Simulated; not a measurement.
Problem. GaS in space group P6_3/mmc (No. 194; Ga on 4f, S on 4f) is relaxed with the unnamed program at the LDA level (PAW). What lattice parameters of the conventional cell result?

Solution. a = 3.537 Å, c = 15.237 Å.

Problem. Give the free coordinates with the occupied sites.

Solution. In one choice of origin and axes:

| atom | site | symmetry | x | y | z |
|---|---|---|---|---|---|
| Ga | 4f | 3m. | 0.3333 | 0.6667 | 0.1709 |
| S | 4f | 3m. | 0.6667 | 0.3333 | 0.1002 |

Problem. Is it a metal or does it have a gap at this level?

Solution. A gap of 1.37 eV, indirect.

Measured, for comparison: gap (eV) 2.50 [compiled measured gap; temperature not stated; as given in Manish Kothakonda, Aaron D. Kaplan, Eric B. Isaacs et al., ACS Materials Au (2022), arXiv:2208.02841] against 1.37. The calculation is for a static lattice.

Symmetry was held in the LDA relaxation. A crystal of weakly bound layers computed without a dispersion correction: the cell and the soft elastic constants depend strongly on that. Scalar-relativistic: spin–orbit coupling is off unless named, which matters more the heavier the elements.

Potentials: the later of the program's two PAW sets.
